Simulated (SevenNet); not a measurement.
## 1T (CdI2-type) ZrS₂

These are the machine-learned potential SevenNet-l3i5 (trained on PBE and PBE+U data) values and carry that method's errors.

Cell: relaxed at this level.

```json
{
 "lattice_constant_a": "3.693 Å",
 "c axis length": "6.583 Å"
}
```

Measured, for comparison: lattice constant a 3.662 Å (temperature not stated, no zero-point or thermal correction; as tabulated in Björkman (2014), arXiv:1406.2436); lattice parameter c 5.805 Å (temperature not stated, zero-point anharmonic expansion removed (computed with revB86b-DF2); no thermal correction; as tabulated in Björkman (2014), arXiv:1406.2436). Computed (rounded) less measured: lattice constant a +0.8 %, lattice parameter c +13.4 %.

A machine-learned potential is trained on density-functional data: it inherits that level's misses and adds fitting errors of its own.

Note: the model's c/a of 1.78 is far from the 1.59 of the starting cell; this model's volume lies 15 % above that of the starting cell (a measured, published or database cell).
